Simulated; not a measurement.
# Property card for Eu

Eu:
```cif
data_Eu
_chemical_formula_sum 'Eu1'
_space_group_name_H-M_alt 'P 1'
_space_group_IT_number 1
_cell_length_a 3.83494
_cell_length_b 3.83494
_cell_length_c 3.83494
_cell_angle_alpha 109.471
_cell_angle_beta 109.471
_cell_angle_gamma 109.471
loop_
_space_group_symop_operation_xyz
  'x, y, z'
loop_
_atom_site_label
_atom_site_type_symbol
_atom_site_fract_x
_atom_site_fract_y
_atom_site_fract_z
_atom_site_occupancy
Eu1 Eu 0.00000 0.00000 0.00000 1
```
The run is spin-polarised; directions of the spins, atom by atom: ↑.

Space group Im-3m (No. 229), bcc (W type); conventional cell a = b = c = 4.4282 Å, α = β = γ = 90.00°.

Method: the unnamed program at the r²SCAN+D4 level (PAW). The cell and atoms are relaxed at this level. Other levels are named where they apply.

### Cell and energy

```yaml
volume_per_atom: 43.42 Å³
density: 5.81 g/cm³
```

### Electronic structure

```yaml
electronic_character: metallic (no gap)
Density of states at the Fermi level: 1.8 states/eV per atom (mean over ±0.08 eV)
```

### Magnetism

```yaml
magnetic_order: ferromagnetic
net_moment: 7.86 μB per atom
```

### Mechanics

```yaml
Bulk modulus (Birch–Murnaghan fit): 14.6 GPa
Pressure derivative B′: 3.5
Elastic constants (relaxed ions, GPa): C11 = 17.7, C12 = 12.9, C44 = 12.9
mechanical_stability: stable (all eigenvalues of C positive)
hill_bulk_and_shear_moduli: 14.5 and 6.7 GPa
Young's modulus: 17.4 GPa
Poisson's ratio: 0.30
debye_temperature_from_the_elastic_constants: 101 K
```

Measured values beside these (the calculation is for a static lattice, so differences also hold thermal and zero-point effects unless the basis says static lattice):

| quantity | measured | r²SCAN+D4 | basis and source |
|---|---|---|---|
| B₀ (GPa) | 10.9 | 14.6 | room temperature; as given in arXiv:1012.3782 |

The cell was relaxed with r²SCAN+D4 under the symmetry of its start. Spin order of the final state: ferromagnetic, chosen from 3 collinear starts compared on coarse meshes (ties went to the first, and starts can fall back to one state), not a proven ground state. Textbook magnetic order: helical. Caveat: open 4f shells can settle in a state that is not the lowest. Other orbital occupations within this spin state were not tried. No Hubbard U is applied. The pairwise dispersion correction was not fitted to metals. As this level gives no gap, shear constants depend on the k-mesh and smearing (Fermi–Dirac, 0.1 eV here). Spin–orbit coupling is left out wherever it is not named.

Potentials: the earlier of the program's two PAW sets. The files were generated under PBE; for other functionals the program regenerates the frozen cores, and for LDA and PBEsol the local potential too.
